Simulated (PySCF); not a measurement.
**NS (Mononitrogen monosulfide): UPBE/cc-pVTZ**

What is the vertical doublet–quartet gap of NS (Mononitrogen monosulfide) at UPBE/cc-pVTZ? The job is set up through a Python script.

Program for the calculation: PySCF 2.14.0.

4 further runs of the same task are left out: 4 set aside as unsound or not needed.

**The experiment to reproduce.**

From NIST CCCBDB, for the gas: dipole moment 1.81 D.

The runs below are set against these values where they give the same quantity.

## (1) Starting point

NS: 2 atoms, total charge 0, spin state doublet. As SMILES, `[N]=S`. The shape is that of a PBE0-D4/def2-TZVP optimisation.

Bond lengths: N1–S2 1.486 Å.

## (2) The energy at UPBE/cc-pVTZ

calc.py

```python
from pyscf import gto, dft

mol = gto.Mole()
mol.atom = [
    ('N', (-0.000000, -0.000000, -0.011220)),
    ('S', (0.000000, 0.000000, 1.474400)),
]
mol.basis = 'cc-pvtz'
mol.max_memory = 1860
mol.verbose = 4
mol.charge = 0
mol.spin = 1
mol.build()

myscf = dft.UKS(mol)
myscf.xc = 'pbe'
myscf.conv_tol = 1e-10
myscf.grids.level = 5
myscf.kernel()
if not myscf.converged:
    myscf = myscf.newton().run(myscf.mo_coeff, myscf.mo_occ)

etot = myscf.e_tot
print('E = %.10f Eh' % etot)
```

Started as:

```bash
$ OMP_NUM_THREADS=1 python calc.py
```

The log of the run:

```text
PySCF version 2.14.0

[INPUT] num. atoms = 2
[INPUT] num. electrons = 23
[INPUT] charge = 0
[INPUT] spin (= nelec alpha-beta = 2S) = 1
[INPUT] symmetry False subgroup None
[INPUT] Mole.unit = angstrom
[INPUT] Symbol           X                Y                Z      unit          X                Y                Z       unit  Magmom
[INPUT]  1 N      0.000000000000   0.000000000000  -0.011220000000 AA    0.000000000000   0.000000000000  -0.021202727118 Bohr   0.0
[INPUT]  2 S      0.000000000000   0.000000000000   1.474400000000 AA    0.000000000000   0.000000000000   2.786212198059 Bohr   0.0

nuclear repulsion = 39.8943522724788
number of shells = 18
number of NR pGTOs = 101
number of NR cGTOs = 64
basis = cc-pvtz
ecp = {}

******** <class 'pyscf.dft.uks.UKS'> ********
method = UKS
initial guess = minao
damping factor = 0
level_shift factor = 0
DIIS = <class 'pyscf.scf.diis.CDIIS'>
diis_start_cycle = 1
diis_space = 8
diis_damp = 0
SCF conv_tol = 1e-10
SCF conv_tol_grad = None
SCF max_cycles = 50
direct_scf = True
direct_scf_tol = 1e-13
number electrons alpha = 12  beta = 11
XC library pyscf.dft.libxc version 7.0.0
    S. Lehtola, C. Steigemann, M. J.T. Oliveira, and M. A.L. Marques.,  SoftwareX 7, 1–5 (2018)
XC functionals = pbe
    J. P. Perdew, K. Burke, and M. Ernzerhof.,  Phys. Rev. Lett. 77, 3865 (1996)
    J. P. Perdew, K. Burke, and M. Ernzerhof.,  Phys. Rev. Lett. 78, 1396 (1997)
    J. P. Perdew, K. Burke, and M. Ernzerhof.,  Phys. Rev. Lett. 77, 3865 (1996)
    J. P. Perdew, K. Burke, and M. Ernzerhof.,  Phys. Rev. Lett. 78, 1396 (1997)
radial grids:
    Treutler-Ahlrichs [JCP 102, 346 (1995); DOI:10.1063/1.469408] (M4) radial grids

becke partition: Becke, JCP 88, 2547 (1988); DOI:10.1063/1.454033
pruning grids: <function nwchem_prune>
grids dens level: 5
symmetrized grids: False
atomic radii adjust function: <function treutler_atomic_radii_adjust>
small_rho_cutoff = 0
Set gradient conv threshold to 1e-05
tot grids = 85168
init E= -452.857726417154

[... the frontier-level lines of each cycle are left out ...]



cycle= 1 E= -452.640708219238  delta_E= 0.217  |g|= 0.244  |ddm|= 1.11
cycle= 2 E= -452.261280696835  delta_E= 0.379  |g|= 0.846  |ddm|= 0.583
cycle= 3 E= -452.673081585374  delta_E= -0.412  |g|= 0.0177  |ddm|= 0.467
cycle= 4 E= -452.673236478819  delta_E= -0.000155  |g|= 0.00477  |ddm|= 0.0143
cycle= 5 E= -452.673254647889  delta_E= -1.82e-05  |g|= 0.00239  |ddm|= 0.00589
cycle= 6 E= -452.67325847114  delta_E= -3.82e-06  |g|= 0.000859  |ddm|= 0.00183
cycle= 7 E= -452.673259397854  delta_E= -9.27e-07  |g|= 0.000256  |ddm|= 0.00131
cycle= 8 E= -452.673259563042  delta_E= -1.65e-07  |g|= 7.37e-05  |ddm|= 0.000687
cycle= 9 E= -452.673259577775  delta_E= -1.47e-08  |g|= 2.31e-05  |ddm|= 0.000262
cycle= 10 E= -452.673259578019  delta_E= -2.44e-10  |g|= 4.79e-06  |ddm|= 1.39e-05
cycle= 11 E= -452.673259578033  delta_E= -1.36e-11  |g|= 6.08e-07  |ddm|= 5.63e-06
Extra cycle  E= -452.67325957803  delta_E= 2.73e-12  |g|= 2.15e-06  |ddm|= 1.63e-06
converged SCF energy = -452.67325957803  <S^2> = 0.75325827  2S+1 = 2.0032556
E = -452.6732595780 Eh
```

It took 7.2 s on 1 thread of Arm Neoverse V1, shared host; peak memory 0.31 GiB.

## (3) The quartet, same level

start.xyz

```xyz
2
NS
N      0.000000     0.000000    -0.011220
S      0.000000     0.000000     1.474400
```

run.py

```python
from pyscf import gto, dft

system = gto.M(
    atom='start.xyz',
    verbose=3,
    max_memory=1860,
    spin=3,
    basis='cc-pvtz',
)

calc0 = dft.UKS(system)
calc0.xc = 'pbe'
calc0.grids.level = 5
calc0.conv_tol = 1e-10
calc0.kernel()
if not calc0.converged:
    calc0 = calc0.newton().run(calc0.mo_coeff, calc0.mo_occ)

energy = calc0.e_tot
print('E(%s) = %.9f' % ('PBE', energy))
```

Started as:

```bash
$ OMP_NUM_THREADS=1 python run.py
```

The log of the run:

```text
WARN: HOMO -0.162719536325522 >= LUMO -0.362649515554031

WARN: HOMO -0.178889632124741 >= LUMO -0.289113093534081

WARN: HOMO -0.191108491801269 >= LUMO -0.313547072306304

WARN: HOMO -0.188258869308882 >= LUMO -0.301365530829847

WARN: HOMO -0.188104244075916 >= LUMO -0.299776621905662

WARN: HOMO -0.18924448674341 >= LUMO -0.300633335492305

WARN: HOMO -0.188944893998398 >= LUMO -0.300294403458594

WARN: HOMO -0.18898811549975 >= LUMO -0.300320496753429

WARN: HOMO -0.188995828998377 >= LUMO -0.300331093625869

WARN: HOMO -0.188992807322674 >= LUMO -0.300327720531004

WARN: HOMO -0.188992717398632 >= LUMO -0.300327245958177

converged SCF energy = -452.536841406835  <S^2> = 3.7586591  2S+1 = 4.0043272
E(PBE) = -452.536841407
```

It took 6.9 s on 1 thread of Arm Neoverse V1, shared host; peak memory 0.31 GiB.

## (4) Results

Level: UPBE/cc-pVTZ.

| quantity | value |
| --- | --- |
| doublet: total energy | -452.67326 Eh |
| doublet: dipole moment | 1.78 D |
| doublet: HOMO energy (highest over α and β) | -4.72 eV |
| doublet: LUMO energy (lowest over α and β) | -4.54 eV |
| doublet: ⟨S²⟩ | 0.753 |
| quartet: total energy | -452.53684 Eh |
| quartet: dipole moment | 0.41 D |
| quartet: HOMO energy (highest over α and β) | -5.14 eV |
| quartet: ⟨S²⟩ | 3.759 |
| vertical energy of the quartet above the doublet | 3.712 eV |

In words: At this shape the quartet lies 3.71 eV (358 kJ/mol) above the doublet. Experiment gives 1.81 D for the dipole moment (NIST CCCBDB), so the computed value is 0.03 D (1.7 %) too low.
